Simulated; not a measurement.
AlNi (CsCl type, space group No. 221) is relaxed with PBEsol in a plane-wave PAW code. What lattice parameters of the conventional cell result?

a = 2.862 Å.

Measured, for comparison: a (Å) 2.882 [static lattice; 0 K; as given in H. Levämäki, M. P. J. Punkkinen, K. Kokko et al., Physical Review B (2014), arXiv:1402.3671] against 2.862. The calculation is for a static lattice.

Space group Pm-3m (CsCl type). The cell was relaxed with PBEsol under the symmetry of its start; of distortions, only those at the zone centre were tested. The workflow began spin-polarised and lost its moments.

Potentials: the later of the program's two PAW sets.
